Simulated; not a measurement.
In plane-wave PAW PBE+D3(BJ), C in the diamond structure (Fd-3m) relaxes to a = 3.557 Å. C has 4 nearest neighbours from 1.54 Å (tetrahedral).

It is gapped at this level: 4.15 eV (indirect). The valence maximum lies at Γ and the conduction minimum on the Γ–X line, 73 % of the way from Γ (6 equivalent valleys).

Measured, for comparison: gap (eV) 5.48 [0 K or low temperature; as given in arXiv:1206.3780] against 4.15; a (Å) 3.553 [static lattice; 0 K; as given in Daniel Mejia-Rodriguez, S. B. Trickey, Physical review. B. (2018), arXiv:1807.09216] against 3.557. The calculation is for a static lattice.

Symmetry was held in the PBE+D3(BJ) relaxation.

Potentials: the later of the program's two PAW sets.
